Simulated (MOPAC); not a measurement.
Input file for MOPAC: PM3 on C2H6O (SMILES COC).

```
PM3 1SCF PRECISE CHARGE=0 THREADS=1
C2H6O

C     -0.19620570 1    -1.21288763 1     3.47893996 1
O      0.75295559 1    -0.23132471 1     3.12501355 1
C      0.50805538 1     1.00727162 1     3.75393453 1
H     -1.21044792 1    -0.91038043 1     3.18885088 1
H     -0.18418664 1    -1.40812431 1     4.55936586 1
H      0.06659434 1    -2.12633557 1     2.94790333 1
H     -0.47477765 1     1.40868051 1     3.47599188 1
H      1.28019947 1     1.69932853 1     3.42181574 1
H      0.55270828 1     0.91524882 1     4.84714893 1
```

Program output:

```
*******************************************************************************
 **                                                                           **
 **                              MOPAC v23.2.5                                **
 **                                                                           **
 *******************************************************************************
 ** MOPAC's Digital Object Identifier: https://doi.org/10.5281/zenodo.6511958 **
 **                                                                           **
 ** Please cite the open-source release paper for use of this MOPAC version:  **
 ** J. E. Moussa and J. J. P. Stewart (2026)                                  **
 ** MOPAC: An open-source semiempirical molecular orbital program             **
 ** J. Open Source Softw., 11(119), 8025, https://doi.org/10.21105/joss.08025 **
 *******************************************************************************

                              PM3 CALCULATION RESULTS

 *******************************************************************************
 *  PM3        - The PM3 Hamiltonian to be used
 *
 *
 *
 *                 CHARGE ON SYSTEM = 0
 *
 *
 *
 *  PRECISE    - TIGHTER CRITERIA TO BE USED
 *  1SCF       - DO 1 SCF AND THEN STOP
 *  THREADS=1  - MULTI-THREADING NOT USED
 *  T=         - A TIME OF 172800.0 SECONDS REQUESTED
 *  DUMP=N     - RESTART FILE WRITTEN EVERY 7200.0 SECONDS REQUESTED
 *******************************************************************************
PM3 1SCF PRECISE CHARGE=0 THREADS=1
 C2H6O

   ATOM   CHEMICAL          X               Y               Z
  NUMBER   SYMBOL      (ANGSTROMS)     (ANGSTROMS)     (ANGSTROMS)

     1       C         -0.19620570  *  -1.21288763  *   3.47893996  *
     2       O          0.75295559  *  -0.23132471  *   3.12501355  *
     3       C          0.50805538  *   1.00727162  *   3.75393453  *
     4       H         -1.21044792  *  -0.91038043  *   3.18885088  *
     5       H         -0.18418664  *  -1.40812431  *   4.55936586  *
     6       H          0.06659434  *  -2.12633557  *   2.94790333  *
     7       H         -0.47477765  *   1.40868051  *   3.47599188  *
     8       H          1.28019947  *   1.69932853  *   3.42181574  *
     9       H          0.55270828  *   0.91524882  *   4.84714893  *



          CARTESIAN COORDINATES

    NO.       ATOM           X           Y           Z

     1         C         -0.1962     -1.2129      3.4789
     2         O          0.7530     -0.2313      3.1250
     3         C          0.5081      1.0073      3.7539
     4         H         -1.2104     -0.9104      3.1889
     5         H         -0.1842     -1.4081      4.5594
     6         H          0.0666     -2.1263      2.9479
     7         H         -0.4748      1.4087      3.4760
     8         H          1.2802      1.6993      3.4218
     9         H          0.5527      0.9152      4.8471

  H: (PM3): J. J. P. STEWART, J. COMP. CHEM. 10, 209 (1989).
  C: (PM3): J. J. P. STEWART, J. COMP. CHEM. 10, 209 (1989).
  O: (PM3): J. J. P. STEWART, J. COMP. CHEM. 10, 209 (1989).

           Empirical Formula: C2 H6 O  =     9 atoms



      MOLECULAR POINT GROUP   :   C2v


      RHF CALCULATION, NO. OF DOUBLY OCCUPIED LEVELS = 10


 -------------------------------------------------------------------------------
 PM3 1SCF PRECISE CHARGE=0 THREADS=1
 C2H6O



     1SCF WAS SPECIFIED, SO BFGS WAS NOT USED
     SCF FIELD WAS ACHIEVED


                              PM3 CALCULATION
                                                       MOPAC v23.2.5 Linux




          FINAL HEAT OF FORMATION =        -47.77806 KCAL/MOL =    -199.90342 KJ/MOL


          COSMO AREA              =         88.33 SQUARE ANGSTROMS
          COSMO VOLUME            =         70.41 CUBIC ANGSTROMS

          IONIZATION POTENTIAL    =         10.708899 EV
          HOMO LUMO ENERGIES (EV) =        -10.709  3.101
          NO. OF FILLED LEVELS    =         10
          MOLECULAR WEIGHT        =         46.0688         POINT GROUP:  C2v

          MOLECULAR DIMENSIONS (Angstroms)

            Atom       Atom       Distance
            H     8    H     6     4.04143
            H     7    H     5     1.78316
            O     2    H     9     1.42212


          SCF CALCULATIONS        =          1





   ATOM   CHEMICAL          X               Y               Z
  NUMBER   SYMBOL      (ANGSTROMS)     (ANGSTROMS)     (ANGSTROMS)

     1       C         -0.19620570  *  -1.21288763  *   3.47893996  *
     2       O          0.75295559  *  -0.23132471  *   3.12501355  *
     3       C          0.50805538  *   1.00727162  *   3.75393453  *
     4       H         -1.21044792  *  -0.91038043  *   3.18885088  *
     5       H         -0.18418664  *  -1.40812431  *   4.55936586  *
     6       H          0.06659434  *  -2.12633557  *   2.94790333  *
     7       H         -0.47477765  *   1.40868051  *   3.47599188  *
     8       H          1.28019947  *   1.69932853  *   3.42181574  *
     9       H          0.55270828  *   0.91524882  *   4.84714893  *

                             CARTESIAN COORDINATES

   1    C       -0.196205700    -1.212887630     3.478939960
   2    O        0.752955590    -0.231324710     3.125013550
   3    C        0.508055380     1.007271620     3.753934530
   4    H       -1.210447920    -0.910380430     3.188850880
   5    H       -0.184186640    -1.408124310     4.559365860
   6    H        0.066594340    -2.126335570     2.947903330
   7    H       -0.474777650     1.408680510     3.475991880
   8    H        1.280199470     1.699328530     3.421815740
   9    H        0.552708280     0.915248820     4.847148930


           Empirical Formula: C2 H6 O  =     9 atoms



      MOLECULAR POINT GROUP   :   C2v


                  EIGENVALUES
 -38.67867 -28.04359 -25.65963 -16.98380 -16.61604 -16.58271 -13.39272 -12.92647
 -12.61531 -10.70890   3.10061   3.68426   3.95247   4.20152   4.29093   4.29687
   4.47683   5.87225


              NET ATOMIC CHARGES AND DIPOLE CONTRIBUTIONS

  ATOM NO.   TYPE          CHARGE      No. of ELECS.   s-Pop       p-Pop
    1          C           0.055211        3.9448     1.13179     2.81300
    2          O          -0.259972        6.2600     1.85159     4.40838
    3          C           0.055211        3.9448     1.13179     2.81300
    4          H           0.014919        0.9851     0.98508
    5          H           0.015129        0.9849     0.98487
    6          H           0.044727        0.9553     0.95527
    7          H           0.014917        0.9851     0.98508
    8          H           0.044726        0.9553     0.95527
    9          H           0.015133        0.9849     0.98487
 DIPOLE           X         Y         Z       TOTAL
 POINT-CHG.    -0.662     0.142     0.545     0.870
 HYBRID        -0.320     0.069     0.261     0.419
 SUM           -0.982     0.212     0.807     1.289


          ATOMIC ORBITAL ELECTRON POPULATIONS

     Atom    s        px        py        pz
    1  C   1.13179   0.92053   0.91554   0.97693
    2  O   1.85159   1.51255   1.19940   1.69643
    3  C   1.13179   0.98789   0.86978   0.95534
    4  H   0.98508
    5  H   0.98487
    6  H   0.95527
    7  H   0.98508
    8  H   0.95527
    9  H   0.98487

 **********************
 *                    *
 * JOB ENDED NORMALLY *
 *                    *
 **********************




 == MOPAC DONE ==
```

The run finished.

Cost: roughly 0.03 core-seconds.
